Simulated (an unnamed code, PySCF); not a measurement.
**How well does each level of theory give the bulk modulus of zinc-blende InP?**

Reference value: 72 GPa (measured, 0 K value with the zero-point phonon effect removed; as tabulated in Mejia-Rodriguez and Trickey (2018), arXiv:1807.09216).

Task: What do LDA, PBE, rVV10, r²SCAN+SOC, Hartree–Fock, MP2, CCSD give, and how far is each from the reference?

Result: 
```
level (code)           value (GPa)  cell (Å³/atom)  error (%)
---------------------  -----------  --------------  ---------
LDA (unnamed code)                  71.2           24.73       -1.1
PBE (unnamed code)                  59.5           26.45      -17.4
rVV10 (unnamed code)                58.5           26.72      -18.8
r²SCAN+SOC (unnamed code)           68.4           25.74       -5.0
Hartree–Fock (unnamed code)         75.1           26.72       +4.3
MP2 (PySCF)               69.8 ± 2           26.55       -3.1
CCSD (PySCF)              68.5 ± 2           26.68       -4.9
```

Once the reference is moved by up to 5.0 % (a margin picked here for doubts on the reference and the settings) and values within 1.7 % count as equal, the nearest can be LDA (-1.1 %), MP2 (-3.1 %), Hartree–Fock (+4.3 %), CCSD (-4.9 %) or r²SCAN+SOC (-5.0 %). By the same margin the farthest can be rVV10 (-18.8 %) or PBE (-17.4 %). Within 10 %: LDA, r²SCAN+SOC, Hartree–Fock, MP2, CCSD.

A ± on a computed value is a rough bar: the spread of its extrapolation, a floor set from checks against published values, or a statistical error. The MP2 calculation, on which the CCSD value also builds, leaves the In 4d shell out of the correlation, and the bars don't cover the error from frozen cores and pseudopotentials. Each level is taken at its own relaxed cell. Cutoffs and k meshes differ between the levels. The unnamed code's density-functional and Hartree–Fock values are scalar-relativistic unless marked +SOC, with PAW data made under PBE.

Differences are worked out from the printed values.

The unnamed code is a first-principles code.
